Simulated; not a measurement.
# BNH (quartet): correlated methods under varied settings at distance B1–H3 = 1.061 Å, part 2 of 2

Gaussian basis; the settings change from run to run. Earlier steps stand in the parts before.

### 7 BCCD(T) on UHF/cc-pVDZ

in.yaml reads:

```yaml
crystal:
  periodic: [false, false, false]
  atoms:
    - {symbol: B, position_ang: [0.000000, -0.180742, 0.776407]}
    - {symbol: N, position_ang: [0.000000, 0.091911, -0.701582]}
    - {symbol: H, position_ang: [0.000000, 0.661379, 1.421817]}
basis:
  gaussian: {orbitals: cc-pVDZ}
magnetization: {spin_polarized: true, initial_magnetization: 3}
correlation: {method: bccd_t, electrons: valence}
```

Started as:

```
> dft run in.yaml --threads 1 --pin off --events-out ev --progress --plain --max-ram 2393MiB
```

Output:

```text
Functional definition: HF
  name "HF"
  cite "Fock, Z. Phys. 61, 126 (1930) doi:10.1007/BF01340294"
  parent pbe
  exchange = exact_x
  correlation = 0
311 factors; integrals over basis functions are off by at most 1.0e-3 eV
mean field evaluation 1: about -2163.8311 eV, gradient 9.7e0 eV
mean field evaluation 2: about -2163.8325 eV, gradient 9.7e0 eV
mean field evaluation 4: about -2165.0385 eV, gradient 1.3e0 eV
mean field evaluation 8: about -2165.1324 eV, gradient 2.0e-1 eV
mean field evaluation 16: about -2165.0382 eV, gradient 1.3e0 eV
mean field evaluation 32: about -2163.3568 eV, gradient 9.4e-1 eV
mean field evaluation 64: about -2162.8540 eV, gradient 2.0e-1 eV
mean field evaluation 96: about -2160.7394 eV, gradient 2.9e-3 eV
mean field evaluation 128: about -2162.8571 eV, gradient 9.5e-4 eV
mean field -2165.13493772 eV, -79.5672413802 hartree, gradient 9.7e-6 eV, S^2 3.759628; 5 other end points of the search recorded, 0 dependent functions left out
determinant -2165.13493772 eV, -79.5672413802 hartree, with singles and doubles -2169.99870298 eV, -79.7459814566 hartree
determinant -2163.41136105 eV, -79.5039011059 hartree, with singles and doubles -2168.56269744 eV, -79.6932092262 hartree
determinant -2162.85709826 eV, -79.4835323239 hartree, with singles and doubles -2167.95763212 eV, -79.6709734860 hartree
determinant -2162.69035789 eV, -79.4774047283 hartree, with singles and doubles -2167.75149494 eV, -79.6633980842 hartree
2 core orbitals not correlated: weight in the atoms' cores, before any rotation towards them, 1.000 or more for the frozen orbitals, at most 0.000 for the correlated occupied ones
reference -2165.13493772 eV, -79.5672413802 hartree; 6, 3 occupied and 25, 28 virtual orbitals, 311 factors
second order -4.03794767 eV of doubles, -0.00000000 eV of singles
cycle   1  -4.85801288 eV  change    5.8e-3 eV  update   6.1e-3
cycle   2  -4.85701159 eV  change    1.0e-3 eV  update   2.1e-3
cycle   3  -4.85661616 eV  change    4.0e-4 eV  update   1.6e-3
cycle   4  -4.85646928 eV  change    1.5e-4 eV  update   1.2e-3
cycle   5  -4.85683386 eV  change   -3.6e-4 eV  update   6.8e-4
cycle   6  -4.85678914 eV  change    4.5e-5 eV  update   2.9e-4
cycle   7  -4.85681385 eV  change   -2.5e-5 eV  update   1.4e-4
cycle   8  -4.85682030 eV  change   -6.5e-6 eV  update   6.2e-5
cycle   9  -4.85679283 eV  change    2.7e-5 eV  update   2.0e-5
cycle  10  -4.85678639 eV  change    6.4e-6 eV  update   7.7e-6
perturbative correction -0.10800676 eV, -0.0039691751 hartree
Total energy: -2170.09973087 eV, -79.7496941631 hartree
```

Run time: 1.4 s. Hardware: 1 thread of Arm Neoverse V1, shared host.

From the report: ⟨S²⟩ of the determinant 3.760 (pure quartet: 3.75); correlation -4.9648 eV; largest double amplitude 0.03.

### 8 CCSD(T) on UHF/STO-3G

Edit in.yaml of step 7 so:

```diff
@@ -7,4 +7,5 @@
 basis:
-  gaussian: {orbitals: cc-pVDZ}
+  gaussian: {orbitals: STO-3G}
 magnetization: {spin_polarized: true, initial_magnetization: 3}
-correlation: {method: bccd_t, electrons: valence}
+correlation: {method: ccsd_t, electrons: valence}
+scf: {lower_state_search: full}
```

The command is unchanged.

Output:

```text
Functional definition: HF
  name "HF"
  cite "Fock, Z. Phys. 61, 126 (1930) doi:10.1007/BF01340294"
  parent pbe
  exchange = exact_x
  correlation = 0
142 factors; integrals over basis functions are off by at most 3.4e-5 eV
mean field evaluation 1: about -2136.1291 eV, gradient 8.4e0 eV
mean field evaluation 2: about -2136.1619 eV, gradient 8.4e0 eV
mean field evaluation 4: about -2137.2505 eV, gradient 1.1e0 eV
mean field evaluation 8: about -2137.3093 eV, gradient 4.5e-3 eV
mean field evaluation 16: about -2137.2246 eV, gradient 1.1e0 eV
mean field evaluation 32: about -2137.2807 eV, gradient 1.7e-1 eV
mean field evaluation 64: about -2135.1689 eV, gradient 5.0e-1 eV
mean field evaluation 96: about -2134.9727 eV, gradient 1.8e0 eV
mean field evaluation 128: about -2134.7974 eV, gradient 1.0e-3 eV
mean field evaluation 160: about -2131.9742 eV, gradient 1.7e-4 eV
mean field -2137.30883095 eV, -78.5446508175 hartree, gradient 2.5e-6 eV, S^2 3.754995; 7 other end points of the search recorded, 0 dependent functions left out
determinant -2137.30883095 eV, -78.5446508175 hartree, with singles and doubles -2138.61825227 eV, -78.5927711632 hartree
determinant -2135.19830829 eV, -78.4670905401 hartree, with singles and doubles -2137.10956220 eV, -78.5373278260 hartree
determinant -2134.79739233 eV, -78.4523571504 hartree, with singles and doubles -2136.45110653 eV, -78.5131300263 hartree
determinant -2134.28660997 eV, -78.4335862450 hartree, with singles and doubles -2135.75730230 eV, -78.4876331911 hartree
2 core orbitals not correlated: weight in the atoms' cores, before any rotation towards them, 1.000 or more for the frozen orbitals, at most 0.000 for the correlated occupied ones
reference -2137.30883095 eV, -78.5446508175 hartree; 6, 3 occupied and 3, 6 virtual orbitals, 142 factors
second order -0.85850854 eV of doubles, -0.00000000 eV of singles
cycle   1  -1.30903140 eV  change    3.9e-4 eV  update   1.3e-3
cycle   2  -1.30843537 eV  change    6.0e-4 eV  update   1.0e-3
cycle   3  -1.30861088 eV  change   -1.8e-4 eV  update   4.4e-4
cycle   4  -1.30891861 eV  change   -3.1e-4 eV  update   2.3e-4
cycle   5  -1.30910900 eV  change   -1.9e-4 eV  update   7.5e-5
cycle   6  -1.30919274 eV  change   -8.4e-5 eV  update   3.5e-5
cycle   7  -1.30919030 eV  change    2.4e-6 eV  update   2.0e-5
cycle   8  -1.30916503 eV  change    2.5e-5 eV  update   9.9e-6
cycle   9  -1.30916187 eV  change    3.2e-6 eV  update   3.0e-6
perturbative correction -0.02579161 eV, -0.0009478241 hartree
Total energy: -2138.64378443 eV, -78.5937094529 hartree
```

Wall time 0.33 s (1 thread of Arm Neoverse V1, shared host).

From the report: ⟨S²⟩ of the determinant 3.755 (pure quartet: 3.75); correlation -1.3350 eV; T1 0.020; largest double amplitude 0.05.

### 9 HF/6-31G

in.yaml reads:

```yaml
crystal:
  periodic: [false, false, false]
  atoms:
    - {symbol: B, position_ang: [0.000000, -0.180742, 0.776407]}
    - {symbol: N, position_ang: [0.000000, 0.091911, -0.701582]}
    - {symbol: H, position_ang: [0.000000, 0.661379, 1.421817]}
basis:
  gaussian: {orbitals: 6-31G}
magnetization: {spin_polarized: false, initial_magnetization: 3}
hamiltonian: {xc: hf}
output: {forces: true, orbitals: {seedname: orbitals}}
```

Same command.

Output:

```text
Functional definition: HF
  name "HF"
  cite "Fock, Z. Phys. 61, 126 (1930) doi:10.1007/BF01340294"
  parent pbe
  exchange = exact_x
  correlation = 0
290 factors; integrals over basis functions are off by at most 1.9e-4 eV
mean field evaluation 1: about -2162.8350 eV, gradient 1.1e1 eV
mean field evaluation 2: about -2162.8350 eV, gradient 1.1e1 eV
mean field evaluation 4: about -2164.0907 eV, gradient 1.1e0 eV
mean field evaluation 8: about -2164.1227 eV, gradient 1.6e-1 eV
mean field evaluation 16: about -2161.3913 eV, gradient 9.0e0 eV
mean field evaluation 32: about -2161.3907 eV, gradient 9.0e0 eV
mean field -2164.12446969 eV, -79.5301073647 hartree, gradient 2.7e-5 eV, S^2 3.750000; 0 other end points of the search recorded, 0 dependent functions left out
the calculation of the forces begins
reference -2164.12446969 eV, -79.5301073647 hartree; 8, 5 occupied and 12, 15 virtual orbitals, 290 factors
Total energy: -2164.12446969 eV, -79.5301073647 hartree
Atom 0 at     0.000000    -0.180742     0.776407 Å, force     0.000000    -3.496592    -2.056935 eV/Å
Atom 1 at     0.000000     0.091911    -0.701582 Å, force     0.000000     0.007744    -0.892243 eV/Å
Atom 2 at     0.000000     0.661379     1.421817 Å, force     0.000000     3.488848     2.949178 eV/Å
Dipole moment:     0.000000    -0.035101     0.334027 e Å
```

Run time: 0.18 s. Hardware: 1 thread of Arm Neoverse V1, shared host.

### 10 CASSCF(9,8)/6-31G

Edit in.yaml of step 9 so:

```diff
@@ -9,3 +9,3 @@
 magnetization: {spin_polarized: false, initial_magnetization: 3}
-hamiltonian: {xc: hf}
-output: {forces: true, orbitals: {seedname: orbitals}}
+hamiltonian: {pseudopotentials: {relativity: none}}
+correlation: {active_space: {window: {electrons: 9, orbitals: 8}}}
```

Same command.

Output:

```text
Functional definition: HF
  name "HF"
  cite "Fock, Z. Phys. 61, 126 (1930) doi:10.1007/BF01340294"
  parent pbe
  exchange = exact_x
  correlation = 0
290 factors; integrals over basis functions are off by at most 1.9e-4 eV
mean field evaluation 1: about -2162.8350 eV, gradient 1.1e1 eV
mean field evaluation 2: about -2162.8350 eV, gradient 1.1e1 eV
mean field evaluation 4: about -2164.0907 eV, gradient 1.1e0 eV
mean field evaluation 8: about -2164.1227 eV, gradient 1.6e-1 eV
mean field evaluation 16: about -2163.9943 eV, gradient 1.7e0 eV
mean field -2164.12446969 eV, -79.5301073647 hartree, gradient 2.0e-6 eV, S^2 3.750000; 3 other end points of the search recorded, 0 dependent functions left out
reference -2164.12446969 eV, -79.5301073647 hartree; 8, 5 occupied and 12, 15 virtual orbitals, 290 factors
state -2165.16285005 eV, -79.5682671391 hartree
Total energy: -2165.16285005 eV, -79.5682671391 hartree
```

Wall time 2.3 s (1 thread of Arm Neoverse V1, shared host).

From the report: 1,568 determinants; active occupations 2.00, 1.99, 1.97, 1.00, 1.00, 0.99, 0.03, 0.02.

### 11 All runs side by side


```tsv
level	correlated	functions	energy (eV)	from FCI (meV)	time
HF/6-31G		20	-2164.1245	2980.5	0.12 s
CASCI(5,4)/def2-SVP		33	-2162.9833		0.52 s
BCCD(T) on ROHF/6-31++G**	all	44	-2170.4409		21 s
NEVPT4(SD)(9,8)/6-31G	valence	20	-2167.0271		4.1 s
CCSDT on ROHF/def2-SVP	valence	33	-2168.1010		41 s
BCCD(T) on UHF/cc-pVDZ	valence	33	-2170.0997		1.4 s
CCSD(T) on UHF/STO-3G	valence	11	-2138.6438		0.33 s
HF/6-31G		20	-2164.1245	2980.5	0.18 s
CASSCF(9,8)/6-31G		20	-2165.1629		2.3 s
```

### 12 Outcome

The summary covers parts 1 to 2.

```
quantity                         value
    runs                             9
quickest              HF/6-31G, 0.12 s
 slowest  CCSDT on ROHF/def2-SVP, 41 s
```

**Reading.** Total energies in different bases, with other cores or another treatment of relativity can't be set against each other. CCSDT on ROHF/def2-SVP took 342 times as long as HF/6-31G; the jobs differ in more than the method. Hartree-Fock, CASSCF and CASCI lack dynamic correlation by design.
